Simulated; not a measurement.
# SiH₅ (doublet): one geometry, many settings at distance Si1–H5 along a hydrogen transfer = 1.381 Å

What do other methods and options give for SiH₅ (doublet) at this geometry, and how long do they take?

Method: the settings change from run to run; program: unnamed code, Gaussian basis.

10 further runs of the same task are left out: 5 that didn't finish, 5 set aside as unsound or not needed.

### Step 1. The geometry

The geometry derives from fragments relaxed apart (PBE0/def2-TZVP) and kept rigid, so it is no stationary point. A hydrogen atom is moved between rigid fragments.

6 atoms, charge 0, spin multiplicity 2.

Atoms are counted from 1 here; the program's logs count them from 0.

Bond lengths: Si1–H2 1.485 Å, Si1–H3 1.485 Å, Si1–H4 1.485 Å, Si1–H5 1.381 Å. Angles: H2–Si1–H3 109.5°, H2–Si1–H4 109.5°, H2–Si1–H5 109.5°, H3–Si1–H4 109.5°, H3–Si1–H5 109.5°, H4–Si1–H5 109.5°.

### Step 2. MP2 on ROHF/6-31G

The input, in.yaml:

```yaml
crystal:
  periodic: [false, false, false]
  atoms:
    - {symbol: Si, position_ang: [-0.083872, 0.000000, 0.000000]}
    - {symbol: H, position_ang: [-0.578744, 1.399708, 0.000000]}
    - {symbol: H, position_ang: [-0.578743, -0.699854, 1.212183]}
    - {symbol: H, position_ang: [-0.578744, -0.699854, -1.212183]}
    - {symbol: H, position_ang: [1.297128, 0.000000, 0.000000]}
    - {symbol: H, position_ang: [2.776128, 0.000000, 0.000000]}
basis:
  gaussian: {orbitals: 6-31G}
magnetization: {spin_polarized: false, initial_magnetization: 1}
correlation: {method: mp2, electrons: valence}
```

On the command line:

```bash
> dft run in.yaml --threads 1 --pin off --events-out ev --progress --plain --max-ram 2393MiB
```

The log of the run:

```text
Functional definition: HF
  name "HF"
  cite "Fock, Z. Phys. 61, 126 (1930) doi:10.1007/BF01340294"
  parent pbe
  exchange = exact_x
  correlation = 0
300 factors; integrals over basis functions are off by at most 2.7e-4 eV
mean field evaluation 1: about -7935.3428 eV, gradient 8.9e0 eV
mean field evaluation 2: about -7935.3467 eV, gradient 8.9e0 eV
mean field evaluation 4: about -7936.2894 eV, gradient 4.7e-1 eV
mean field evaluation 8: about -7936.2912 eV, gradient 2.4e-6 eV
mean field -7936.29117293 eV, -291.6533211938 hartree, gradient 1.8e-6 eV, S^2 0.750000; 0 other end points of the search recorded, 0 dependent functions left out
mean field evaluation 16: about -7936.3030 eV, gradient 7.4e-1 eV
5 core orbitals not correlated: weight in the atoms' cores, before any rotation towards them, 1.000 or more for the frozen orbitals, at most 0.000 for the correlated occupied ones
reference -7936.29117293 eV, -291.6533211938 hartree; 5, 4 occupied and 13, 14 virtual orbitals, 300 factors
second order -1.68024097 eV of doubles, -0.01446359 eV of singles
Total energy: -7937.98587749 eV, -291.7156004376 hartree
```

Run time: 0.15 s. Hardware: 1 thread of Arm Neoverse V1, shared host.

### Step 3. CCSD on ROHF/cc-pVDZ

in.yaml, as its differences from that of step 2:

```diff
@@ -10,4 +10,5 @@
 basis:
-  gaussian: {orbitals: 6-31G}
+  gaussian: {orbitals: cc-pVDZ}
 magnetization: {spin_polarized: false, initial_magnetization: 1}
-correlation: {method: mp2, electrons: valence}
+correlation: {method: ccsd, electrons: outside_noble_gas}
+accuracy: high
```

Launched as before.

The log of the run (excerpt; [...] marks lines left out):

```text
Functional definition: HF
  name "HF"
  cite "Fock, Z. Phys. 61, 126 (1930) doi:10.1007/BF01340294"
  parent pbe
[...]
969 factors; integrals over basis functions are off by at most 3.9e-9 eV
[...]
mean field -7938.17088769 eV, -291.7223994373 hartree, gradient 4.5e-8 eV, S^2 0.750000; 0 other end points of the search recorded, 0 dependent functions left out
5 core orbitals not correlated: weight in the atoms' cores, before any rotation towards them, 1.000 or more for the frozen orbitals, at most 0.000 for the correlated occupied ones
reference -7938.17088769 eV, -291.7223994373 hartree; 5, 4 occupied and 33, 34 virtual orbitals, 969 factors
second order -3.26229648 eV of doubles, -0.01646534 eV of singles
cycle   1  -3.91766610 eV  change   -6.4e-1 eV  update   5.6e-2
[...]
cycle  21  -4.14933815 eV  change  -5.0e-10 eV  update  7.7e-10
Total energy: -7942.32022585 eV, -291.8748848019 hartree
```

It took 1.5 s on 1 thread of Arm Neoverse V1, shared host.

From the report: correlation -4.1493 eV; T1 0.015; largest double amplitude 0.03.

### Step 4. HF/6-31G

in.yaml, as its differences from that of step 3:

```diff
@@ -10,5 +10,5 @@
 basis:
-  gaussian: {orbitals: cc-pVDZ}
+  gaussian: {orbitals: 6-31G}
 magnetization: {spin_polarized: false, initial_magnetization: 1}
-correlation: {method: ccsd, electrons: outside_noble_gas}
-accuracy: high
+hamiltonian: {xc: hf}
+output: {forces: true, orbitals: {seedname: orbitals}}
```

The command is unchanged.

The log of the run (excerpt; [...] marks lines left out):

```text
Functional definition: HF
  name "HF"
  cite "Fock, Z. Phys. 61, 126 (1930) doi:10.1007/BF01340294"
  parent pbe
[...]
300 factors; integrals over basis functions are off by at most 2.7e-4 eV
[...]
mean field -7936.29117293 eV, -291.6533211938 hartree, gradient 1.6e-5 eV, S^2 0.750000; 0 other end points of the search recorded, 0 dependent functions left out
[...]
reference -7936.29117293 eV, -291.6533211938 hartree; 10, 9 occupied and 13, 14 virtual orbitals, 300 factors
Total energy: -7936.29117293 eV, -291.6533211938 hartree
Atom 0 at    -0.083872     0.000000     0.000000 Å, force    -2.772775    -0.000001     0.000000 eV/Å
Atom 1 at    -0.578744     1.399708     0.000000 Å, force    -0.091490     0.148677     0.000000 eV/Å
Atom 2 at    -0.578743    -0.699854     1.212183 Å, force    -0.091490    -0.074338     0.128756 eV/Å
Atom 3 at    -0.578744    -0.699854    -1.212183 Å, force    -0.091490    -0.074338    -0.128756 eV/Å
Atom 4 at     1.297128     0.000000     0.000000 Å, force     2.108415     0.000001    -0.000000 eV/Å
Atom 5 at     2.776128     0.000000     0.000000 Å, force     0.938830    -0.000000    -0.000000 eV/Å
Dipole moment:    -0.001079     0.000000     0.000000 e Å
```

Wall time 0.18 s (1 thread of Arm Neoverse V1, shared host).

### Step 5. NEVPT4(SD)(3,3)/6-31G

in.yaml, as its differences from that of step 4:

```diff
@@ -12,3 +12,3 @@
 magnetization: {spin_polarized: false, initial_magnetization: 1}
-hamiltonian: {xc: hf}
-output: {forces: true, orbitals: {seedname: orbitals}}
+correlation: {method: fic_nevpt4_sd, electrons: valence, active_space: {window: {electrons: 3, orbitals: 3}}}
+accuracy: high
```

The command is unchanged.

The log of the run (excerpt; [...] marks lines left out):

```text
Functional definition: HF
  name "HF"
  cite "Fock, Z. Phys. 61, 126 (1930) doi:10.1007/BF01340294"
  parent pbe
[...]
539 factors; integrals over basis functions are off by at most 3.3e-9 eV
[...]
mean field -7936.29133797 eV, -291.6533272589 hartree, gradient 2.7e-8 eV, S^2 0.750000; 0 other end points of the search recorded, 0 dependent functions left out
reference -7936.29133797 eV, -291.6533272589 hartree; 10, 9 occupied and 13, 14 virtual orbitals, 539 factors
state -7936.69721742 eV, -291.6682430535 hartree
state -7936.69721742 eV, -291.6682430535 hartree; corrected -7938.57838659 eV, -291.7373747456 hartree
state -7936.69721738 eV, -291.6682430521 hartree
state -7936.69721738 eV, -291.6682430521 hartree; corrected -7938.57838659 eV, -291.7373747454 hartree
state -7936.69721742 eV, -291.6682430535 hartree; corrected -7938.57838659 eV, -291.7373747456 hartree
Total energy: -7938.57838659 eV, -291.7373747456 hartree
```

It took 0.6 s on 1 thread of Arm Neoverse V1, shared host.

From the report: 9 determinants; active occupations 1.98, 1.00, 0.02.

### Step 6. CCSD/6-31G

in.yaml, as its differences from that of step 5:

```diff
@@ -12,3 +12,4 @@
 magnetization: {spin_polarized: false, initial_magnetization: 1}
-correlation: {method: fic_nevpt4_sd, electrons: valence, active_space: {window: {electrons: 3, orbitals: 3}}}
-accuracy: high
+hamiltonian: {xc: {name: B3LYP}}
+correlation: {method: ccsd, electrons: outside_noble_gas}
+scf: {omitted_lower_state_checks: [cluster_reference]}
```

Same command.

The log of the run (excerpt; [...] marks lines left out):

```text
Functional definition: B3LYP
  name "B3LYP"
  cite "Stephens, Devlin, Chabalowski & Frisch, J. Phys. Chem. 98, 11623 (1994) doi:10.1021/j100096a001"
  cite "Becke, Phys. Rev. A 38, 3098 (1988) doi:10.1103/PhysRevA.38.3098"
  cite "Lee, Yang & Parr, Phys. Rev. B 37, 785 (1988) doi:10.1103/PhysRevB.37.785"
  cite "Vosko, Wilk & Nusair, Can. J. Phys. 58, 1200 (1980) doi:10.1139/p80-159"
[...]
300 factors; integrals over basis functions are off by at most 2.7e-4 eV
[...]
mean field -7954.99175436 eV, -292.3405548856 hartree, gradient 3.6e-6 eV, S^2 0.750000; 0 other end points of the search recorded, 0 dependent functions left out
5 core orbitals not correlated: weight in the atoms' cores, before any rotation towards them, 1.000 or more for the frozen orbitals, at most 0.000 for the correlated occupied ones
reference -7936.06513800 eV, -291.6450145635 hartree; 5, 4 occupied and 13, 14 virtual orbitals, 300 factors
second order -1.76600956 eV of doubles, -0.15149556 eV of singles
cycle   1  -2.33122434 eV  change   -4.2e-1 eV  update   4.9e-2
[...]
cycle   9  -2.51360624 eV  change    9.2e-6 eV  update   7.7e-6
Total energy: -7938.57874424 eV, -291.7373878890 hartree
Checks for a lower state left out: cluster_reference
```

Wall time 0.87 s (1 thread of Arm Neoverse V1, shared host).

From the report: correlation -2.5136 eV; T1 0.018; largest double amplitude 0.04. The orbitals are Kohn-Sham ones, so correlation energy and T1 don't compare with those on Hartree-Fock orbitals.

### Step 7. HF/6-31++G**

in.yaml, as its differences from that of step 6:

```diff
@@ -10,6 +10,5 @@
 basis:
-  gaussian: {orbitals: 6-31G}
-magnetization: {spin_polarized: false, initial_magnetization: 1}
-hamiltonian: {xc: {name: B3LYP}}
-correlation: {method: ccsd, electrons: outside_noble_gas}
-scf: {omitted_lower_state_checks: [cluster_reference]}
+  gaussian: {orbitals: "6-31++G**"}
+magnetization: {spin_polarized: true, initial_magnetization: 1}
+hamiltonian: {xc: hf}
+output: {forces: true, orbitals: {seedname: orbitals}}
```

The command is unchanged.

The log of the run (excerpt; [...] marks lines left out):

```text
Functional definition: HF
  name "HF"
  cite "Fock, Z. Phys. 61, 126 (1930) doi:10.1007/BF01340294"
  parent pbe
[...]
473 factors; integrals over basis functions are off by at most 1.4e-3 eV
[...]
mean field -7937.91486518 eV, -291.7129907833 hartree, gradient 1.0e-5 eV, S^2 0.753491; 0 other end points of the search recorded, 0 dependent functions left out
[...]
reference -7937.91486518 eV, -291.7129907833 hartree; 10, 9 occupied and 43, 44 virtual orbitals, 473 factors
Total energy: -7937.91486518 eV, -291.7129907833 hartree
Atom 0 at    -0.083872     0.000000     0.000000 Å, force    -2.860031    -0.000001     0.000000 eV/Å
Atom 1 at    -0.578744     1.399708     0.000000 Å, force     0.029177    -0.149668    -0.000000 eV/Å
Atom 2 at    -0.578743    -0.699854     1.212183 Å, force     0.029176     0.074834    -0.129618 eV/Å
Atom 3 at    -0.578744    -0.699854    -1.212183 Å, force     0.029176     0.074834     0.129618 eV/Å
Atom 4 at     1.297128     0.000000     0.000000 Å, force     1.868715     0.000001    -0.000000 eV/Å
Atom 5 at     2.776128     0.000000     0.000000 Å, force     0.903788    -0.000000    -0.000000 eV/Å
Dipole moment:    -0.027796     0.000000     0.000000 e Å
```

Wall time 0.42 s (1 thread of Arm Neoverse V1, shared host).

From the report: ⟨S²⟩ of the determinant 0.753 (pure doublet: 0.75).

### Step 8. CCSDT(Q)/B on UHF/6-31G

in.yaml, as its differences from that of step 7:

```diff
@@ -10,5 +10,6 @@
 basis:
-  gaussian: {orbitals: "6-31++G**"}
+  gaussian: {orbitals: 6-31G, point_charges: [{charge: 0.50, position_ang: [7.035, -0.128, 0.131]}]}
 magnetization: {spin_polarized: true, initial_magnetization: 1}
-hamiltonian: {xc: hf}
-output: {forces: true, orbitals: {seedname: orbitals}}
+correlation: {method: ccsdt_q_b, electrons: valence}
+accuracy: high
+scf: {lower_state_search: full}
```

Launched as before.

The log of the run (excerpt; [...] marks lines left out):

```text
Functional definition: HF
  name "HF"
  cite "Fock, Z. Phys. 61, 126 (1930) doi:10.1007/BF01340294"
  parent pbe
[...]
539 factors; integrals over basis functions are off by at most 3.6e-9 eV
[...]
mean field -7936.33474652 eV, -291.6549224936 hartree, gradient 2.8e-8 eV, S^2 0.753023; 2 other end points of the search recorded, 0 dependent functions left out
5 core orbitals not correlated: weight in the atoms' cores, before any rotation towards them, 1.000 or more for the frozen orbitals, at most 0.000 for the correlated occupied ones
reference -7936.33474652 eV, -291.6549224936 hartree; 5, 4 occupied and 13, 14 virtual orbitals, 539 factors
second order -1.67765108 eV of doubles, -0.00000000 eV of singles
cycle   1  -2.10361512 eV  change   -4.3e-1 eV  update   5.3e-2
[...]
cycle  22  -2.34559640 eV  change   6.3e-10 eV  update  8.6e-10
perturbative correction -0.00067798 eV, -0.0000249152 hartree
Total energy: -7938.68102090 eV, -291.7411464866 hartree
```

Wall time 1.9 s (1 thread of Arm Neoverse V1, shared host).

From the report: ⟨S²⟩ of the determinant 0.753 (pure doublet: 0.75); correlation -2.3463 eV; T1 0.009; largest double amplitude 0.04.

### Step 9. MRCISD+Q(relaxed)(3,9)/6-31G

in.yaml, as its differences from that of step 8:

```diff
@@ -10,6 +10,4 @@
 basis:
-  gaussian: {orbitals: 6-31G, point_charges: [{charge: 0.50, position_ang: [7.035, -0.128, 0.131]}]}
-magnetization: {spin_polarized: true, initial_magnetization: 1}
-correlation: {method: ccsdt_q_b, electrons: valence}
-accuracy: high
-scf: {lower_state_search: full}
+  gaussian: {orbitals: 6-31G}
+magnetization: {spin_polarized: false, initial_magnetization: 1}
+correlation: {method: fic_mrcisd_q_relaxed, electrons: outside_noble_gas, active_space: {window: {electrons: 3, orbitals: 9}}}
```

The command is unchanged.

The log of the run (excerpt; [...] marks lines left out):

```text
Functional definition: HF
  name "HF"
  cite "Fock, Z. Phys. 61, 126 (1930) doi:10.1007/BF01340294"
  parent pbe
[...]
300 factors; integrals over basis functions are off by at most 2.7e-4 eV
[...]
mean field -7936.29117293 eV, -291.6533211938 hartree, gradient 1.8e-6 eV, S^2 0.750000; 0 other end points of the search recorded, 0 dependent functions left out
reference -7936.29117293 eV, -291.6533211938 hartree; 10, 9 occupied and 13, 14 virtual orbitals, 300 factors
state -7936.79366890 eV, -291.6717875802 hartree
contracted CI cycle   1: correlation 0.00000000 eV, 0.0000000000 hartree, residual 9.02e0 eV
contracted CI cycle   2: correlation -1.70266437 eV, -0.0625717615 hartree, residual 1.73e0 eV
contracted CI cycle   3: correlation -1.78192311 eV, -0.0654844666 hartree, residual 5.12e-1 eV
contracted CI cycle   4: correlation -1.78843451 eV, -0.0657237561 hartree, residual 1.77e-1 eV
[...]
contracted CI cycle   3: correlation -1.78890152 eV, -0.0657409184 hartree, residual 5.58e-1 eV
contracted CI cycle   4: correlation -1.79596885 eV, -0.0660006380 hartree, residual 1.74e-1 eV
contracted CI cycle   5: correlation -1.79667236 eV, -0.0660264914 hartree, residual 7.82e-2 eV
contracted CI cycle   6: correlation -1.79681206 eV, -0.0660316251 hartree, residual 3.06e-2 eV
contracted CI cycle   7: correlation -1.79683119 eV, -0.0660323285 hartree, residual 1.19e-2 eV
contracted CI cycle   8: correlation -1.79683399 eV, -0.0660324314 hartree, residual 3.87e-3 eV
contracted CI cycle   9: correlation -1.79683431 eV, -0.0660324430 hartree, residual 1.38e-3 eV
state -7936.78558435 eV, -291.6714904785 hartree; corrected -7938.66588055 eV, -291.7405900891 hartree
state -7936.79366890 eV, -291.6717875802 hartree; corrected -7938.66652443 eV, -291.7406137515 hartree
[...]
WARN: 1 active orbitals are nearly empty or full. The corrections depend on them more than the energy does, and are more stable in an active space without them
Total energy: -7938.66652443 eV, -291.7406137515 hartree
```

Run time: 8 s. Hardware: 1 thread of Arm Neoverse V1, shared host; peak memory 0.32 GiB.

From the report: 232 determinants; active occupations 1.98, 1.00, 0.02, 0.00, 0.00, 0.00, 0.00, 0.00, 0.00. The report marks this result as in doubt.

### Step 10. The runs in one table


```
                                          level         correlated  functions  energy (eV)  from FCI (meV)    time
                              MP2 on ROHF/6-31G            valence         23   -7937.9859           672.3  0.15 s
                           CCSD on ROHF/cc-pVDZ  outside noble gas         43   -7942.3202                   1.5 s
                                       HF/6-31G                            23   -7936.2912          2367.0  0.18 s
                          NEVPT4(SD)(3,3)/6-31G            valence         23   -7938.5784                   0.6 s
                 CCSD/6-31G (on B3LYP orbitals)  outside noble gas         23   -7938.5787            79.5  0.87 s
                                   HF/6-31++G**                            53   -7937.9149                  0.42 s
CCSDT(Q)/B on UHF/6-31G (beside a point charge)            valence         23   -7938.6810                   1.9 s
                 MRCISD+Q(relaxed)(3,9)/6-31G †  outside noble gas         23   -7938.6665            -8.3     8 s
```

### Step 11. Outcome

| quantity | value |
| --- | --- |
| runs | 8 |
| quickest | MP2 on ROHF/6-31G, 0.15 s |
| slowest | MRCISD+Q(relaxed)(3,9)/6-31G †, 8 s |

**Reading.** Total energies in different bases, with other cores or another treatment of relativity can't be set against each other. MRCISD+Q(relaxed)(3,9)/6-31G † took 54 times as long as MP2 on ROHF/6-31G; the jobs differ in more than the method. Among the correlated runs with a miss given, it spans -8 to +672 meV. Hartree-Fock, CASSCF and CASCI lack dynamic correlation by design. Cores frozen from Kohn-Sham orbitals shift the total energy.
